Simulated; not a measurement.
## Formation enthalpy of some intermetallic compounds

Method: rVV10 (plane waves, PAW). References are measured values at room or unstated temperature, uncorrected, so that the deviations hold thermal and zero-point effects besides the level's error.

Values in eV/atom.

```csv
solid,reference,rVV10,deviation (eV/atom)
CsCl-type NiAl,-0.640†,-0.648,-0.008
antifluorite Mg2Ge,-0.398†,-0.250,+0.148
"CsCl-type AuZn (cubic form, which distorts at low temperature)",-0.235†,-0.186,+0.049
CsCl-type CuZn,-0.124†,-0.083,+0.041
L1₂ (Cu3Au-type) Al3Sc,-0.451†,-0.451,0.000
L1₂ (Cu3Au-type) Cu3Au,-0.074,-0.022,+0.052
L1₀ (CuAu-type) CuAu,-0.093†,-0.031,+0.062
CsCl-type TiCo,-0.428†,-0.395,+0.033
L1₂ (Cu3Au-type) Ni3Al,-0.420†,-0.425,-0.005
CsCl-type FeAl,-0.260†,-0.326,-0.066
L1₀ (CuAu-type) TiAl,-0.38†,-0.404,-0.024
CsCl-type CoAl,-0.537†,-0.605,-0.068
L1₀ (CuAu-type) FePt,-0.238†,-0.178,+0.060
CsCl-type RuAl,-0.644†,-0.634,+0.010
```

Over these 14 solids the mean deviation is +0.020 eV/atom, the mean absolute deviation 0.045 eV/atom (median 0.045 eV/atom), and the worst case antifluorite Mg2Ge at +0.148 eV/atom (its reference is marked and can be at fault); the value is above the reference in 8 of 14 cases.

Spin–orbit coupling is left out, also for the solids with elements from indium on (CsCl-type AuZn, L1₂ (Cu3Au-type) Cu3Au, L1₀ (CuAu-type) CuAu, L1₀ (CuAu-type) FePt); its size isn't shown.

† marks references with one source in our tables, § those from which another value on file, of any temperature, differs by over 15 %.

Differences are worked out from the printed values.

The compounds and their elemental reference phases are all at rVV10's own relaxed cells. Caveats: symmetry holds this phase in the static calculation, where it need not be a minimum (CsCl-type AuZn). The program's density-functional and Hartree–Fock values are scalar-relativistic unless marked +SOC, with PAW data made under PBE.

Density-functional runs with spin start from parallel moments for L1₂ (Cu3Au-type) Ni3Al, parallel moments for L1₀ (CuAu-type) FePt. CsCl-type FeAl is given without magnetic moments, though semilocal functionals tend to make it ferromagnetic; such a state could lie lower.

Not in this set, of the intermetallic compounds with a reference value in our tables and a result at some level: 43 for no value at rVV10 (not run, a failed fit, an unstable or unbound cell, or a value held back for tests); 29 for a reference of another kind, counted apart (A15 Cr3Ga, Cr5Ge3 (I4/mcm, No. 140), Dy7Rh3 (P6₃mc, No. 186), FeGe2 (I4/mcm, No. 140), FeGe (P6/mmm, No. 191) and 24 more); 1 set aside because its run started with moments and ended without them (CsCl-type FeTi, which is non-magnetic in nature, so that this is no failure of rVV10). These can be a level's worst cases. At least 12 more with a reference value are held back for tests. Layered and molecular crystals are counted apart.

References as tabulated in Wang et al. (2021), doi:10.1038/s41598-021-94550-5; Nepal et al. (2020), arXiv:2007.11150; Nepal et al. (2019), arXiv:1905.09348; Zope and Mishin (2003), arXiv:cond-mat/0306298.
